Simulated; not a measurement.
Input:

Input:
```yaml
crystal:
  lattice:
    - [0.0, 2.8916822142, 2.8916822142]
    - [2.8916822142, 0.0, 2.8916822142]
    - [2.8916822142, 2.8916822142, 0.0]
  atoms:
    - { symbol: Sr, position: [0.0, 0.0, 0.0] }
kpoints:
  mp_grid: { grid: [26, 26, 26] }
hamiltonian:
  xc: lda
  pseudopotentials: { kind: paw }
scf:
  occupations: { method: fermi_dirac, width: 0.1 }
elastic: { mode: relaxed_ion, stencil: two_point, amplitude: 0.005, f_tol: 0.0005 }
```

Output (shortened):

```
Pseudopotential: Sr, paw, valence charge 10
Functional definition: SPW92
Crystal: 1 atoms, lattice volume = 48.359 Å³
Basis set: ecut = 420 eV, 941 PW (Γ)
Bands: 9, of which v1, the nominal top of the filled ones, is band 5 counted from 1 (4 counted from 0)
Symmetry: 48 space group operations
Space group: Fm-3m (ITA 225), of the structure as read, at distance tolerance 3.6e-5 Å
k-points: 511 of 17576
SCF iter   1: F=—  HF=-3444.334538 eV  |F-HF|=—  |Δ(HF+E_count)|=         —  Δρ=3.53e-3  dr2=1.89e-3  ethr=1.77e-3  ⟨swp⟩=6.2  Hψ=40275  notcnv=0
preconditioner: auto → none
SCF iter   2: F=—  HF=-3444.334656 eV  |F-HF|=—  |Δ(HF+E_count)|=   1.18e-4  Δρ=1.80e-3  dr2=5.80e-4  ethr=1.89e-5  ⟨swp⟩=2.2  Hψ=10618  notcnv=0
SCF iter   3: F=—  HF=-3444.334733 eV  |F-HF|=—  |Δ(HF+E_count)|=   7.73e-5  Δρ=1.91e-4  dr2=1.49e-5  ethr=5.80e-6  ⟨swp⟩=2.0  Hψ=7174  notcnv=0
SCF iter   4: F=—  HF=-3444.334733 eV  |F-HF|=—  |Δ(HF+E_count)|=   2.55e-7  Δρ=5.16e-5  dr2=1.14e-6  ethr=1.49e-7  ⟨swp⟩=2.0  Hψ=7260  notcnv=0
SCF iter   5: F=—  HF=-3444.334731 eV  |F-HF|=—  |Δ(HF+E_count)|=   1.93e-6  Δρ=4.89e-6  dr2=6.44e-9  ethr=1.14e-8  ⟨swp⟩=2.3  Hψ=7496  notcnv=0
SCF iter   6: F=—  HF=-3444.334731 eV  |F-HF|=—  |Δ(HF+E_count)|=  8.85e-10  Δρ=2.00e-7  dr2=1.93e-11  ethr=6.44e-11  ⟨swp⟩=2.5  Hψ=7218  notcnv=0
SCF iter   7: F=—  HF=-3444.334731 eV  |F-HF|=—  |Δ(HF+E_count)|=  1.68e-11  Δρ=3.29e-8  dr2=3.10e-13  ethr=1.93e-13 (applied; sched 1.00e-12)  ⟨swp⟩=2.6  Hψ=7923  notcnv=0
SCF iter   8: F=-3444.334731 eV  HF=-3444.334731 eV  |F-HF|=0.00e0  |Δ(HF+E_count)|=  9.09e-13  Δρ=5.14e-9  dr2=9.34e-15  ethr=1.00e-12  ⟨swp⟩=5.2  Hψ=18224  notcnv=0
SCF 1 converged in 8 iterations: F = -3444.334731 eV  dr2 = 9.34e-15
Crystal: 1 atoms, lattice volume = 48.118 Å³
Symmetry: 16 space group operations
k-points: 1330 of 17576
iter 1 solved again at ethr=7.91e-7 eV; its pass at ethr=3.10e-3 eV (dr2=7.91e-5 eV) is discarded
SCF iter   1: F=—  HF=-3444.334488 eV  |F-HF|=—  |Δ(HF+E_count)|=         —  Δρ=7.12e-5  dr2=2.64e-6  ethr=7.91e-7  ⟨swp⟩=3.1  Hψ=111498  notcnv=0
preconditioner: auto → none
SCF iter   2: F=—  HF=-3444.334488 eV  |F-HF|=—  |Δ(HF+E_count)|=   5.94e-7  Δρ=3.35e-5  dr2=6.08e-7  ethr=2.64e-8  ⟨swp⟩=1.6  Hψ=13908  notcnv=0
SCF iter   3: F=—  HF=-3444.334489 eV  |F-HF|=—  |Δ(HF+E_count)|=   9.61e-7  Δρ=4.00e-6  dr2=8.03e-9  ethr=6.08e-9  ⟨swp⟩=1.0  Hψ=11970  notcnv=0
SCF iter   4: F=—  HF=-3444.334489 eV  |F-HF|=—  |Δ(HF+E_count)|=   1.43e-9  Δρ=7.00e-7  dr2=1.42e-10  ethr=8.03e-11  ⟨swp⟩=2.3  Hψ=20099  notcnv=0
SCF iter   5: F=—  HF=-3444.334489 eV  |F-HF|=—  |Δ(HF+E_count)|=  3.37e-11  Δρ=2.29e-7  dr2=1.83e-11  ethr=1.42e-12  ⟨swp⟩=2.0  Hψ=19281  notcnv=0
SCF iter   6: F=—  HF=-3444.334489 eV  |F-HF|=—  |Δ(HF+E_count)|=  7.28e-12  Δρ=4.00e-8  dr2=5.42e-13  ethr=1.83e-13 (applied; sched 1.00e-12)  ⟨swp⟩=2.3  Hψ=19359  notcnv=0
SCF iter   7: F=-3444.334489 eV  HF=-3444.334489 eV  |F-HF|=2.73e-12  |Δ(HF+E_count)|=  2.73e-12  Δρ=4.74e-9  dr2=9.05e-15  ethr=1.00e-12  ⟨swp⟩=5.0  Hψ=41155  notcnv=0
SCF 2 converged in 7 iterations: F = -3444.334489 eV  dr2 = 9.05e-15
Crystal: 1 atoms, lattice volume = 48.601 Å³
iter 1 solved again at ethr=3.60e-11 eV; its pass at ethr=3.10e-3 eV (dr2=3.60e-9 eV) is discarded
SCF iter   1: F=—  HF=-3444.334846 eV  |F-HF|=—  |Δ(HF+E_count)|=         —  Δρ=2.71e-6  dr2=3.08e-9  ethr=3.60e-11  ⟨swp⟩=3.9  Hψ=118054  notcnv=0
preconditioner: auto → none
SCF iter   2: F=—  HF=-3444.334846 eV  |F-HF|=—  |Δ(HF+E_count)|=  5.01e-10  Δρ=1.19e-6  dr2=5.23e-10  ethr=3.08e-11  ⟨swp⟩=2.0  Hψ=17199  notcnv=0
SCF iter   3: F=—  HF=-3444.334846 eV  |F-HF|=—  |Δ(HF+E_count)|=  3.32e-10  Δρ=1.74e-7  dr2=9.84e-12  ethr=5.23e-12  ⟨swp⟩=1.4  Hψ=12575  notcnv=0
SCF iter   4: F=—  HF=-3444.334846 eV  |F-HF|=—  |Δ(HF+E_count)|=  1.23e-11  Δρ=3.34e-8  dr2=3.53e-13  ethr=9.84e-14 (applied; sched 1.00e-12)  ⟨swp⟩=2.8  Hψ=19853  notcnv=0
SCF iter   5: F=-3444.334846 eV  HF=-3444.334846 eV  |F-HF|=4.55e-13  |Δ(HF+E_count)|=  9.09e-13  Δρ=1.08e-8  dr2=3.08e-14  ethr=1.00e-12  ⟨swp⟩=5.0  Hψ=43810  notcnv=0
SCF 3 converged in 5 iterations: F = -3444.334846 eV  dr2 = 3.08e-14
Crystal: 1 atoms, lattice volume = 48.359 Å³
Symmetry: 8 space group operations
k-points: 2471 of 17576
iter 1 solved again at ethr=5.19e-7 eV; its pass at ethr=3.10e-3 eV (dr2=5.19e-5 eV) is discarded
SCF iter   1: F=—  HF=-3444.334678 eV  |F-HF|=—  |Δ(HF+E_count)|=         —  Δρ=4.37e-5  dr2=5.89e-7  ethr=5.19e-7  ⟨swp⟩=3.0  Hψ=204793  notcnv=0
preconditioner: auto → none
SCF iter   2: F=—  HF=-3444.334678 eV  |F-HF|=—  |Δ(HF+E_count)|=   6.51e-7  Δρ=2.30e-5  dr2=1.69e-7  ethr=5.89e-9  ⟨swp⟩=2.2  Hψ=30534  notcnv=0
SCF iter   3: F=—  HF=-3444.334679 eV  |F-HF|=—  |Δ(HF+E_count)|=   9.65e-8  Δρ=8.49e-7  dr2=4.75e-10  ethr=1.69e-9  ⟨swp⟩=1.5  Hψ=23805  notcnv=0
SCF iter   4: F=—  HF=-3444.334679 eV  |F-HF|=—  |Δ(HF+E_count)|=  4.41e-11  Δρ=2.97e-7  dr2=1.97e-11  ethr=4.75e-12  ⟨swp⟩=2.4  Hψ=37853  notcnv=0
SCF iter   5: F=—  HF=-3444.334679 eV  |F-HF|=—  |Δ(HF+E_count)|=  5.00e-12  Δρ=6.13e-8  dr2=9.05e-13  ethr=1.97e-13 (applied; sched 1.00e-12)  ⟨swp⟩=2.6  Hψ=36134  notcnv=0
SCF iter   6: F=-3444.334679 eV  HF=-3444.334679 eV  |F-HF|=1.36e-12  |Δ(HF+E_count)|=  4.55e-13  Δρ=1.74e-8  dr2=6.74e-14  ethr=1.00e-12  ⟨swp⟩=5.0  Hψ=83298  notcnv=0
SCF 4 converged in 6 iterations: F = -3444.334679 eV  dr2 = 6.74e-14
Crystal: 1 atoms, lattice volume = 48.359 Å³
iter 1 solved again at ethr=1.21e-11 eV; its pass at ethr=3.10e-3 eV (dr2=1.21e-9 eV) is discarded
SCF iter   1: F=—  HF=-3444.334679 eV  |F-HF|=—  |Δ(HF+E_count)|=         —  Δρ=1.36e-6  dr2=1.32e-9  ethr=1.21e-11  ⟨swp⟩=3.5  Hψ=214454  notcnv=0
preconditioner: auto → none
SCF iter   2: F=—  HF=-3444.334679 eV  |F-HF|=—  |Δ(HF+E_count)|=  5.87e-11  Δρ=6.44e-7  dr2=2.71e-10  ethr=1.21e-11  ⟨swp⟩=1.0  Hψ=22239  notcnv=0
SCF iter   3: F=—  HF=-3444.334679 eV  |F-HF|=—  |Δ(HF+E_count)|=  1.18e-11  Δρ=7.61e-8  dr2=3.14e-12  ethr=2.71e-12  ⟨swp⟩=1.0  Hψ=22239  notcnv=0
SCF iter   4: F=—  HF=-3444.334679 eV  |F-HF|=—  |Δ(HF+E_count)|=  9.09e-13  Δρ=2.13e-8  dr2=1.18e-13  ethr=3.14e-14 (applied; sched 1.00e-12)  ⟨swp⟩=2.0  Hψ=35368  notcnv=0
SCF iter   5: F=-3444.334679 eV  HF=-3444.334679 eV  |F-HF|=2.27e-12  |Δ(HF+E_count)|=  2.27e-12  Δρ=2.81e-9  dr2=1.53e-15  ethr=1.00e-12  ⟨swp⟩=4.5  Hψ=72973  notcnv=0
SCF 5 converged in 5 iterations: F = -3444.334679 eV  dr2 = 1.53e-15
SCF converged after 8 iterations
Free energy (F): -3444.334731 eV
Harris-Foulkes:  -3444.334731 eV  (|F-HF|=0.00e0)
Internal energy: -3444.296144 eV  (E = F + TS)
E sigma→0 (E₀):  -3444.315437 eV
Entropy (-TS):   -0.038588 eV (-38.588 meV/atom)
Fermi energy:    5.786699 eV
--- Per-component energies (eV) ---
  E_band       = -126.891123
  E_kinetic    = 242.632504
  E_local      = -739.521656  (includes V_loc(G=0)·N_el)
  E_nonlocal   = 207.128899
  E_hartree    = 182.822130
  E_xc         = -169.676926
  E_vxc        = -159.319092  (∫ρ·V_xc dr)
  E_paw        = -2597.196840  (= ΣΔE_a)
  E_vpaw       = -43.456034  (= ΣTr[D̂ρ^β])
  E_aug_tail   = -0.000002  (compensation charges beyond the density's cutoff)
  E_ewald      = -570.778387
  E_core_change = 0.294135  (= ΣΔE_core)
  E_smearing   = -0.038588  (= −TS)
  E_closure    = 0.000000  (closes the sum)
  Σ components = -3444.334731   (vs F -3444.334731, Δ=0.00e0)
  [band-id]    e_kinetic+e_local+e_nonlocal+2·e_hartree+e_vxc+e_vpaw+e_augmentation_tail = -126.891121   (vs E_band -126.891123, Δ=2.04e-6)
--- Forces (eV/Å), atoms counted from 1 ---
  atom   1  Sr     0.00000000     0.00000000     0.00000000
  max |Σ_I F_I| component: 0.0 eV/Å
--- Stress (GPa, compression-positive) ---
        0.118558       0.000000       0.000000
        0.000000       0.118558       0.000000
        0.000000       0.000000       0.118558
  P = ⅓ Tr σ = 0.1186 GPa (1.186 kbar)
--- Band table (eV; the first three rows and the last of 511) ---
  k-point 0: bands = ["-30.4930", "-12.3686", "-12.3686", "-12.3686", "1.9323", "8.1868", "8.1868", "8.1868", "9.8658"]
  k-point 1: bands = ["-30.4926", "-12.3734", "-12.3693", "-12.3693", "1.9598", "8.1437", "8.2005", "8.2005", "9.8459"]
  k-point 2: bands = ["-30.4915", "-12.3875", "-12.3711", "-12.3711", "2.0415", "8.0228", "8.2392", "8.2392", "9.7928"]
  k-point 510: bands = ["-30.4583", "-12.5853", "-12.5633", "-12.4858", "5.7612", "6.4134", "6.5544", "8.2849", "11.4442"]
--- Elastic constants: 2 strain directions × 2 members + reference (group order 48) ---
  dense FFT box of the reference and of every strained cell: 30×30×30
  strains applied: 11, 23; error gains: componentwise 1.00 (the most a stress slope's error grows in a printed constant), spectral 1.73 (1 for all six strains …
  C = ∂σ_k/∂η_j (tension-positive GPa; Voigt order 11 22 33 23 13 12):
        16.922     12.479     12.479      0.000      0.000      0.000
        12.479     16.922     12.479      0.000      0.000      0.000
        12.479     12.479     16.922      0.000      0.000      0.000
         0.000      0.000      0.000     13.914      0.000      0.000
         0.000      0.000      0.000      0.000     13.914      0.000
         0.000      0.000      0.000      0.000      0.000     13.914
  reference stress σ⁰ (GPa):     -0.119     -0.119     -0.119      0.000      0.000      0.000
  C* (energy form; C + prestress term) asymmetry max|C*_kj − C*_jk| = 3.553e-15 GPa — a small one proves nothing (zero by symmetry where the batch's group is …
  moduli (Voigt/Reuss/Hill, GPa): K = 13.96/13.96/13.96   G = 9.24/4.48/6.86   E = 17.68   ν = 0.289
  mechanically stable: yes (min eigenvalue of sym C = 4.44 GPa)
  where every solve meets its electron count the energy-path curvature estimates C_jj along a normal strain and C_jj − ¼(σ⁰_aa + σ⁰_bb) along a shear (ab), of …
  strain η (Voigt 11):  stress-route row diagonal C_11 = 16.92 GPa, energy-path curvature d²(F+E_count+ΔE)/dδ²/Ω₀ = 16.92 GPa
         δ    σ_11 (GPa)             F (eV)   n_scf  n_hpsi   n_pw
    -5.000e-3      -0.2031       -3444.3344885       7  255878    956   relax 0 steps, max|allowed force component| 0.00e0 eV/Å
     5.000e-3      -0.0339       -3444.3348463       5  230091    963   relax 0 steps, max|allowed force component| 0.00e0 eV/Å
  strain η (Voigt 23):  stress-route row diagonal C_44 = 13.91 GPa, energy-path curvature d²(F+E_count+ΔE)/dδ²/Ω₀ = 13.97 GPa
         δ    σ_23 (GPa)             F (eV)   n_scf  n_hpsi   n_pw
    -5.000e-3      -0.0696       -3444.3346785       6  450981    960   relax 0 steps, max|allowed force component| 0.00e0 eV/Å
     5.000e-3       0.0696       -3444.3346785       5  401845    960   relax 0 steps, max|allowed force component| 0.00e0 eV/Å
```

Cost: around 4 core-minutes (rough) on shared cores.

Symmetry was held in the LDA relaxation. The volume lies 12 % below the measured one (static lattice; 0 K; as given in Gábor I. Csonka, John P. Perdew, Adrienn Ruzsinszky et al., Physical Review B (2009), arXiv:0903.4037). As this level gives no gap, shear constants depend on the k-mesh and smearing (Fermi–Dirac, 0.1 eV here). Spin–orbit coupling is left out wherever it is not named.

Potentials: the later of the program's two PAW sets.

The program is a plane-wave DFT code.
